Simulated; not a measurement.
**AlPH (quartet): one geometry, many settings at distance P2–H3 = 1.430 Å**

Aim: run AlPH (quartet) at one geometry under a spread of methods and options, and see what each costs and gives.

The runs use an electronic-structure code, Gaussian basis; the settings change from run to run.

12 further runs of the same task are left out: 10 that didn't finish, 2 set aside as unsound or not needed.

### 1 What is computed

The geometry derives from a PBE0/def2-TZVP stationary point (not a proven minimum). One bond is set to the value named and the two fragments are kept rigid.

3 atoms, charge 0, spin multiplicity 4.

Atoms are counted from 1 here; the program's logs count them from 0.

Bond lengths: Al1–P2 2.392 Å, P2–H3 1.430 Å. Angles: Al1–P2–H3 98.4°.

### 2 HF/6-31++G**

in.yaml reads:

```yaml
crystal:
  periodic: [false, false, false]
  atoms:
    - {symbol: Al, position_ang: [0.000000, 0.034843, 1.300562]}
    - {symbol: P, position_ang: [0.000000, -0.073644, -1.088657]}
    - {symbol: H, position_ang: [0.000000, 1.330368, -1.360548]}
basis:
  gaussian: {orbitals: "6-31++G**"}
magnetization: {spin_polarized: true, initial_magnetization: 3}
hamiltonian: {xc: hf}
output: {orbitals: {seedname: orbitals}}
```

Run with:

```sh
$ dft run in.yaml --threads 1 --pin off --events-out ev --progress --plain --max-ram 2393MiB
```

Log:

```text
Functional definition: HF
  name "HF"
  cite "Fock, Z. Phys. 61, 126 (1930) doi:10.1007/BF01340294"
  parent pbe
  exchange = exact_x
  correlation = 0
434 factors; integrals over basis functions are off by at most 8.6e-4 eV
mean field evaluation 1: about -15866.5574 eV, gradient 6.7e0 eV
mean field evaluation 2: about -15866.5818 eV, gradient 6.7e0 eV
mean field evaluation 4: about -15867.6121 eV, gradient 1.4e0 eV
mean field evaluation 8: about -15867.7413 eV, gradient 3.1e-1 eV
mean field evaluation 16: about -15867.7496 eV, gradient 5.8e-6 eV
mean field evaluation 32: about -15867.5465 eV, gradient 4.8e-1 eV
mean field evaluation 64: about -15867.6501 eV, gradient 8.2e-1 eV
mean field -15867.74961179 eV, -583.1290426865 hartree, gradient 5.8e-6 eV, S^2 3.778936; 4 other end points of the search recorded, 0 dependent functions left out
reference -15867.74961179 eV, -583.1290426865 hartree; 16, 13 occupied and 36, 39 virtual orbitals, 434 factors
Total energy: -15867.74961179 eV, -583.1290426865 hartree
```

Wall time 0.81 s (1 thread of Arm Neoverse V2, shared host).

From the report: ⟨S²⟩ of the determinant 3.779 (pure quartet: 3.75).

### 3 CISD/6-31G

in.yaml reads:

```yaml
crystal:
  periodic: [false, false, false]
  atoms:
    - {symbol: Al, position_ang: [0.000000, 0.034843, 1.300562]}
    - {symbol: P, position_ang: [0.000000, -0.073644, -1.088657]}
    - {symbol: H, position_ang: [0.000000, 1.330368, -1.360548]}
basis:
  gaussian: {orbitals: 6-31G}
magnetization: {spin_polarized: false, initial_magnetization: 3}
correlation: {active_space: {ras: {orbitals: [3, 3, 12], electrons: 9, max_holes: 2, max_particles: 2}, fixed_orbitals: true}}
output: {forces: true}
```

Launched as before.

Log:

```text
Functional definition: HF
  name "HF"
  cite "Fock, Z. Phys. 61, 126 (1930) doi:10.1007/BF01340294"
  parent pbe
  exchange = exact_x
  correlation = 0
310 factors; integrals over basis functions are off by at most 2.5e-4 eV
mean field evaluation 1: about -15865.8105 eV, gradient 6.7e0 eV
mean field evaluation 2: about -15865.8139 eV, gradient 6.7e0 eV
mean field evaluation 4: about -15866.4290 eV, gradient 1.0e0 eV
mean field evaluation 8: about -15866.5372 eV, gradient 1.8e-1 eV
mean field evaluation 16: about -15866.3478 eV, gradient 5.8e-1 eV
mean field evaluation 32: about -15866.5483 eV, gradient 8.4e-2 eV
mean field -15866.53765367 eV, -583.0845040467 hartree, gradient 1.2e-6 eV, S^2 3.750000; 6 other end points of the search recorded, 0 dependent functions left out
reference -15866.53765367 eV, -583.0845040467 hartree; 16, 13 occupied and 12, 15 virtual orbitals, 310 factors
state -15868.61779296 eV, -583.1609477556 hartree
the calculation of the forces begins
Total energy: -15868.61779296 eV, -583.1609477556 hartree
Atom 0 at     0.000000     0.034843     1.300562 Å, force    -0.000000    -0.026665     1.113243 eV/Å
Atom 1 at     0.000000    -0.073644    -1.088657 Å, force    -0.000000    -0.664882    -0.847928 eV/Å
Atom 2 at     0.000000     1.330368    -1.360548 Å, force     0.000000     0.691546    -0.265316 eV/Å
Dipole moment:    -0.000000     0.159649     0.069816 e Å
```

It took 0.96 s on 1 thread of Arm Neoverse V2, shared host.

From the report: 9,322 determinants.

### 4 MRCISD+Q(9,6)/6-31G

in.yaml reads:

```yaml
crystal:
  periodic: [false, false, false]
  atoms:
    - {symbol: Al, position_ang: [0.000000, 0.034843, 1.300562]}
    - {symbol: P, position_ang: [0.000000, -0.073644, -1.088657]}
    - {symbol: H, position_ang: [0.000000, 1.330368, -1.360548]}
basis:
  gaussian: {orbitals: 6-31G, point_charges: [{charge: -0.50, position_ang: [3.712, -0.591, -0.329]}]}
magnetization: {spin_polarized: false, initial_magnetization: 3}
correlation: {method: fic_mrcisd_q, electrons: all, active_space: {window: {electrons: 9, orbitals: 6}, states: [{multiplicity: 4, weights: [1, 1, 1]}]}}
scf: {lower_state_search: off}
```

The command is unchanged.

Log:

```text
Functional definition: HF
  name "HF"
  cite "Fock, Z. Phys. 61, 126 (1930) doi:10.1007/BF01340294"
  parent pbe
  exchange = exact_x
  correlation = 0
these checks for a lower state are left out or cut short: stability, starts, cluster_reference, orbital_swaps, neighbouring_geometries, increment
560 factors; integrals over basis functions are off by at most 1.2e-7 eV
mean field evaluation 1: about -15865.9371 eV, gradient 6.8e0 eV
mean field evaluation 2: about -15865.9403 eV, gradient 6.8e0 eV
mean field evaluation 4: about -15866.5562 eV, gradient 1.0e0 eV
mean field evaluation 8: about -15866.6624 eV, gradient 1.9e-1 eV
mean field -15866.66299349 eV, -583.0891102003 hartree, gradient 3.1e-6 eV, S^2 3.750000; 0 other end points of the search recorded, 0 dependent functions left out
reference -15866.66299349 eV, -583.0891102003 hartree; 16, 13 occupied and 12, 15 virtual orbitals, 560 factors
state -15866.56065263 eV, -583.0853492431 hartree
state -15864.48364943 eV, -583.0090207834 hartree
state -15863.11905676 eV, -582.9588729278 hartree
contracted CI cycle   1: correlation 0.00000000 eV, 0.0000000000 hartree, residual 1.11e1 eV
contracted CI cycle   2: correlation -2.16274937 eV, -0.0794795733 hartree, residual 2.99e0 eV
contracted CI cycle   3: correlation -2.31756024 eV, -0.0851687681 hartree, residual 8.22e-1 eV
contracted CI cycle   4: correlation -2.32819362 eV, -0.0855595375 hartree, residual 2.39e-1 eV
contracted CI cycle   5: correlation -2.32903070 eV, -0.0855902994 hartree, residual 6.17e-2 eV
contracted CI cycle   6: correlation -2.32909645 eV, -0.0855927159 hartree, residual 1.95e-2 eV
contracted CI cycle   7: correlation -2.32910333 eV, -0.0855929685 hartree, residual 6.47e-3 eV
contracted CI cycle   8: correlation -2.32910408 eV, -0.0855929962 hartree, residual 2.82e-3 eV
contracted CI cycle   9: correlation -2.32910419 eV, -0.0855930003 hartree, residual 9.83e-4 eV
state -15866.56065263 eV, -583.0853492431 hartree; corrected -15869.08297061 eV, -583.1780427193 hartree
contracted CI cycle   1: correlation 0.00000000 eV, 0.0000000000 hartree, residual 1.10e1 eV
contracted CI cycle   2: correlation -2.19951290 eV, -0.0808306083 hartree, residual 3.02e0 eV
contracted CI cycle   3: correlation -2.36656380 eV, -0.0869696155 hartree, residual 9.43e-1 eV
contracted CI cycle   4: correlation -2.38952495 eV, -0.0878134224 hartree, residual 4.53e-1 eV
contracted CI cycle   5: correlation -2.39639014 eV, -0.0880657133 hartree, residual 3.48e-1 eV
contracted CI cycle   6: correlation -2.40218101 eV, -0.0882785238 hartree, residual 3.27e-1 eV
contracted CI cycle   7: correlation -2.40820293 eV, -0.0884998252 hartree, residual 3.35e-1 eV
contracted CI cycle   8: correlation -2.41130891 eV, -0.0886139679 hartree, residual 1.73e-1 eV
contracted CI cycle   9: correlation -2.41182592 eV, -0.0886329678 hartree, residual 7.10e-2 eV
contracted CI cycle  10: correlation -2.41190015 eV, -0.0886356958 hartree, residual 2.49e-2 eV
contracted CI cycle  11: correlation -2.41191038 eV, -0.0886360717 hartree, residual 9.22e-3 eV
contracted CI cycle  12: correlation -2.41191156 eV, -0.0886361151 hartree, residual 3.31e-3 eV
contracted CI cycle  13: correlation -2.41191172 eV, -0.0886361207 hartree, residual 1.40e-3 eV
contracted CI cycle  14: correlation -2.41191176 eV, -0.0886361223 hartree, residual 9.59e-4 eV
contracted CI cycle  15: correlation -2.41191179 eV, -0.0886361233 hartree, residual 7.88e-4 eV
contracted CI cycle  16: correlation -2.41191180 eV, -0.0886361239 hartree, residual 6.09e-4 eV
contracted CI cycle  17: correlation -2.41191181 eV, -0.0886361243 hartree, residual 5.91e-4 eV
contracted CI cycle  18: correlation -2.41191182 eV, -0.0886361246 hartree, residual 3.73e-4 eV
contracted CI cycle  19: correlation -2.41191182 eV, -0.0886361247 hartree, residual 1.54e-4 eV
contracted CI cycle  20: correlation -2.41191182 eV, -0.0886361247 hartree, residual 6.18e-5 eV
state -15864.48364943 eV, -583.0090207834 hartree; corrected -15867.44670615 eV, -583.1179111093 hartree
contracted CI cycle   1: correlation 0.00000000 eV, 0.0000000000 hartree, residual 1.14e1 eV
contracted CI cycle   2: correlation -2.57070974 eV, -0.0944718406 hartree, residual 3.03e0 eV
contracted CI cycle   3: correlation -2.83628609 eV, -0.1042315912 hartree, residual 9.17e-1 eV
contracted CI cycle   4: correlation -2.86009847 eV, -0.1051066802 hartree, residual 3.37e-1 eV
contracted CI cycle   5: correlation -2.86287525 eV, -0.1052087250 hartree, residual 1.38e-1 eV
contracted CI cycle   6: correlation -2.86328670 eV, -0.1052238454 hartree, residual 7.65e-2 eV
contracted CI cycle   7: correlation -2.86342725 eV, -0.1052290107 hartree, residual 5.38e-2 eV
contracted CI cycle   8: correlation -2.86367260 eV, -0.1052380270 hartree, residual 1.09e-1 eV
contracted CI cycle   9: correlation -2.86297209 eV, -0.1052122838 hartree, residual 1.68e-1 eV
contracted CI cycle  10: correlation -2.86328900 eV, -0.1052239300 hartree, residual 5.06e-2 eV
contracted CI cycle  11: correlation -2.86332960 eV, -0.1052254220 hartree, residual 2.23e-2 eV
contracted CI cycle  12: correlation -2.86333776 eV, -0.1052257220 hartree, residual 9.78e-3 eV
contracted CI cycle  13: correlation -2.86333977 eV, -0.1052257958 hartree, residual 5.43e-3 eV
contracted CI cycle  14: correlation -2.86334029 eV, -0.1052258148 hartree, residual 2.75e-3 eV
contracted CI cycle  15: correlation -2.86334042 eV, -0.1052258196 hartree, residual 1.32e-3 eV
state -15863.11905676 eV, -582.9588729278 hartree; corrected -15866.45329565 eV, -583.0814039467 hartree
Total energy: -15867.66099080 eV, -583.1257859251 hartree
Checks for a lower state left out: stability, starts, cluster_reference, orbital_swaps, neighbouring_geometries, increment
```

It took 2.2 s on 1 thread of Arm Neoverse V2, shared host.

From the report: 20 determinants; active occupations (of the averaged states) 2.00, 2.00, 1.34, 1.33, 1.33, 1.00.

### 5 NEVPT2(7,7)/6-31G

in.yaml reads:

```yaml
crystal:
  periodic: [false, false, false]
  atoms:
    - {symbol: Al, position_ang: [0.000000, 0.034843, 1.300562]}
    - {symbol: P, position_ang: [0.000000, -0.073644, -1.088657]}
    - {symbol: H, position_ang: [0.000000, 1.330368, -1.360548]}
basis:
  gaussian: {orbitals: 6-31G, fitting: {mean_field: def2-universal-jkfit}}
magnetization: {spin_polarized: false, initial_magnetization: 3}
correlation: {method: sc_nevpt2, electrons: outside_noble_gas, active_space: {window: {electrons: 7, orbitals: 7}, states: [{multiplicity: 4, weights: [1, 0.5]}, {multiplicity: 6, weights: [1]}]}}
```

Launched as before.

Log:

```text
Functional definition: HF
  name "HF"
  cite "Fock, Z. Phys. 61, 126 (1930) doi:10.1007/BF01340294"
  parent pbe
  exchange = exact_x
  correlation = 0
274 factors; integrals over basis functions are off by at most 9.1e-2 eV
mean field evaluation 1: about -15865.8147 eV, gradient 6.7e0 eV
mean field evaluation 2: about -15866.3494 eV, gradient 2.5e0 eV
mean field evaluation 4: about -15866.4707 eV, gradient 8.9e-1 eV
mean field evaluation 8: about -15866.5373 eV, gradient 1.7e-6 eV
mean field evaluation 16: about -15866.5120 eV, gradient 1.1e0 eV
mean field evaluation 32: about -15866.3270 eV, gradient 1.5e-6 eV
mean field -15866.53728732 eV, -583.0844905837 hartree, gradient 1.7e-6 eV, S^2 3.750000; 6 other end points of the search recorded, 0 dependent functions left out
reference -15866.53728732 eV, -583.0844905837 hartree; 16, 13 occupied and 12, 15 virtual orbitals, 274 factors
state -15867.18299916 eV, -583.1082200563 hartree
state -15866.90977239 eV, -583.0981791578 hartree
state -15867.18299916 eV, -583.1082200563 hartree; corrected -15868.29665123 eV, -583.1491460148 hartree
state -15866.90977239 eV, -583.0981791578 hartree; corrected -15868.03304353 eV, -583.1394586107 hartree
state -15863.71576875 eV, -582.9808016888 hartree
state -15863.71576875 eV, -582.9808016888 hartree; corrected -15864.68095877 eV, -583.0162717679 hartree
Total energy: -15866.79765271 eV, -583.0940588352 hartree
```

Wall time 1.1 s (1 thread of Arm Neoverse V2, shared host).

From the report: 220 determinants; active occupations (of the averaged states) 1.99, 1.57, 1.00, 1.00, 0.81, 0.61, 0.03.

### 6 NEVPT4(SD)(7,7)/6-31G*

in.yaml reads:

```yaml
crystal:
  periodic: [false, false, false]
  atoms:
    - {symbol: Al, position_ang: [0.000000, 0.034843, 1.300562]}
    - {symbol: P, position_ang: [0.000000, -0.073644, -1.088657]}
    - {symbol: H, position_ang: [0.000000, 1.330368, -1.360548]}
basis:
  gaussian: {orbitals: "6-31G*"}
magnetization: {spin_polarized: false, initial_magnetization: 3}
correlation: {method: fic_nevpt4_sd, electrons: outside_noble_gas, active_space: {window: {electrons: 7, orbitals: 7}}}
```

The command is unchanged.

Log:

```text
Functional definition: HF
  name "HF"
  cite "Fock, Z. Phys. 61, 126 (1930) doi:10.1007/BF01340294"
  parent pbe
  exchange = exact_x
  correlation = 0
362 factors; integrals over basis functions are off by at most 9.7e-4 eV
mean field evaluation 1: about -15866.6528 eV, gradient 7.2e0 eV
mean field evaluation 2: about -15866.6745 eV, gradient 7.3e0 eV
mean field evaluation 4: about -15867.3499 eV, gradient 1.3e0 eV
mean field evaluation 8: about -15867.4502 eV, gradient 7.1e-1 eV
mean field evaluation 16: about -15866.7562 eV, gradient 4.8e0 eV
mean field evaluation 32: about -15867.4417 eV, gradient 4.9e-1 eV
mean field -15867.49113262 eV, -583.1195437519 hartree, gradient 6.7e-6 eV, S^2 3.750000; 6 other end points of the search recorded, 0 dependent functions left out
reference -15867.49113262 eV, -583.1195437519 hartree; 16, 13 occupied and 24, 27 virtual orbitals, 362 factors
state -15868.31583988 eV, -583.1498511849 hartree
state -15868.31583988 eV, -583.1498511849 hartree; corrected -15871.42433508 eV, -583.2640862766 hartree
state -15868.22144352 eV, -583.1463821826 hartree
state -15868.22144352 eV, -583.1463821826 hartree; corrected -15871.41469707 eV, -583.2637320859 hartree
state -15868.31583988 eV, -583.1498511849 hartree; corrected -15871.42433508 eV, -583.2640862766 hartree
Total energy: -15871.42433508 eV, -583.2640862766 hartree
```

It took 3.7 s on 1 thread of Arm Neoverse V2, shared host.

From the report: 261 determinants; active occupations 1.97, 1.97, 1.00, 1.00, 1.00, 0.03, 0.03.

### 7 All runs side by side

```csv
level,correlated,functions,energy (eV),time
HF/6-31++G**,,52,-15867.7496,0.81 s
CISD/6-31G,valence,28,-15868.6178,0.96 s
"MRCISD+Q(9,6)/6-31G (mean of several states, beside a point charge)",all,28,-15867.6610,2.2 s
"NEVPT2(7,7)/6-31G (mean of several states)",outside noble gas,28,-15866.7977,1.1 s
"NEVPT4(SD)(7,7)/6-31G*",outside noble gas,40,-15871.4243,3.7 s
```

### 8 Summary of results

```
quantity                          value
    runs                              5
quickest           HF/6-31++G**, 0.81 s
 slowest  NEVPT4(SD)(7,7)/6-31G*, 3.7 s
```

In words: Total energies in different bases, with other cores or another treatment of relativity can't be set against each other. NEVPT4(SD)(7,7)/6-31G* took 5 times as long as HF/6-31++G**; the jobs differ in more than the method.
